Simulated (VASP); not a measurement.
Bulk modulus of hcp metals: measurement against SCAN

Computed values from VASP (plane waves, PAW); cells keep the symmetry of their structure type. Static lattice, from a third-order Birch-Murnaghan fit over five volumes at each level.

Here x stands for SCAN B0 and y for measured B0.

```csv
solid,SCAN B0 (GPa),measured B0 (GPa),cut-off (eV),basis of the measured value
Tl,31.9,?,520,"0 K, zero-point corrected"
Ti,121.4,108.3,520,"0 K, zero-point corrected"
Tc,331.3,303.1,520,"0 K, zero-point corrected"
Ru,358.4,317.7,520,"0 K, zero-point corrected"
Re,413.4,368.8,520,"0 K, zero-point corrected"
Os,459.3,424.6,520,"0 K, zero-point corrected"
```

Q: Using a straight line, estimate the missing y at x = 31.9 from the other rows, showing the fit.

A: With u = x - 337, the rows have u = -215.60, -5.70, 21.40, 76.40, 122.30. Means: u -0.24000, y 304.50. About the means, the sum of products is 62192 and the sum of squares of u is 67768; the slope is their ratio. Least squares gives y = 304.72 + 0.91772·u. Residuals (row less fit): 1.44, 3.61, -6.66, -6.03, 7.64; standard error 7.17 (degrees of freedom: 3). The slope is 0.918 with a standard error of 0.028. Before the fit, SCAN less measured has mean 32.26, mean absolute 32.26 and median absolute 34.70 GPa over these 5 rows. At the withheld row, u = -305.10, so y = 304.72 + 0.91772 × (-305.10) = 24.72 GPa. The measured value is 37.4 GPa, 12.68 GPa above the prediction (3.3 % of the range of y in the table). The row lies outside the fitted rows, so this is an extrapolation. From the scatter of the fitted rows alone, a prediction at this place has a standard error of 11.50 GPa, so the miss is 1.1 times that.

Plain SCAN misses this row by -5.5 GPa. The rows are a random draw of 6 from the 6 solids that have both values on this basis (zero-point corrected by the source), of 8 computed in this series. Not drawn: V to Ni and open 4f shells, rows kept for tests, unfit runs, cells that left their space group, values derived or compiled from fits, values whose temperature is given only as extrapolated, encyclopaedia, home-page and unnamed sources, sources from 2025 on. Measured values as quoted by these papers, many of them computational: Tl K. Lejaeghere et al., Critical reviews in solid state and materials sciences/CRC critical reviews in solid state and materials sciences (2013), arXiv:1204.2733; Ti Vázquez-Parga, Fernández-Martínez, Viñes, J. Chem. Theory Comput. (2023), doi:10.1021/acs.jctc.3c00612, Supporting …; Tc Vázquez-Parga, Fernández-Martínez, Viñes, J. Chem. Theory Comput. (2023), doi:10.1021/acs.jctc.3c00612, Supporting …; Ru Vázquez-Parga, Fernández-Martínez, Viñes, J. Chem. Theory Comput. (2023), doi:10.1021/acs.jctc.3c00612, Supporting …; Re Vázquez-Parga, Fernández-Martínez, Viñes, J. Chem. Theory Comput. (2023), doi:10.1021/acs.jctc.3c00612, Supporting …; Os Vázquez-Parga, Fernández-Martínez, Viñes, J. Chem. Theory Comput. (2023), doi:10.1021/acs.jctc.3c00612, Supporting ….
